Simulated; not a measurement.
### Question
La₂O₃ (La2O3 or Ni2Al3 type, space group No. 164) is relaxed with PBEsol in a plane-wave PAW code. What lattice parameters of the conventional cell result?

### Answer
a = 3.906 Å, c = 6.041 Å.

### Question
Give the free coordinates with the occupied sites.

### Answer
In one choice of origin and axes:

| atom | site | symmetry | x | y | z |
|---|---|---|---|---|---|
| La | 2d | 3m. | 0.3333 | 0.6667 | 0.2454 |
| O | 2d | 3m. | 0.6667 | 0.3333 | 0.3540 |
| O | 1a | -3m. | 0.0000 | 0.0000 | 0.0000 |

### Question
Is it a metal or does it have a gap at this level?

### Answer
A gap of 3.77 eV, indirect.

Measured, for comparison: gap (eV) 5.50 [optical gap; temperature not stated; phase assumed; as given in arXiv:1208.0503] against 3.77 (3.76 with spin–orbit coupling); HSE06 5.30; a (Å) 3.934 [room temperature; 300 K; as given in Juan A. Santana, Jaron T. Krogel, Paul R. C. Kent et al., The Journal of Chemical Physics (2016), arXiv:1608.06321] against 3.906; c (Å) 6.130 [temperature not stated; as given in arXiv:1107.4261] against 6.041. The calculation is for a static lattice.

Space group P-3m1 (La2O3 or Ni2Al3 type). Symmetry was held in the PBEsol relaxation. Spin–orbit coupling is left out wherever it is not named.

Potentials: the earlier of the program's two PAW sets. The files were generated under PBE; for other functionals the program regenerates the frozen cores, and for LDA and PBEsol the local potential too.
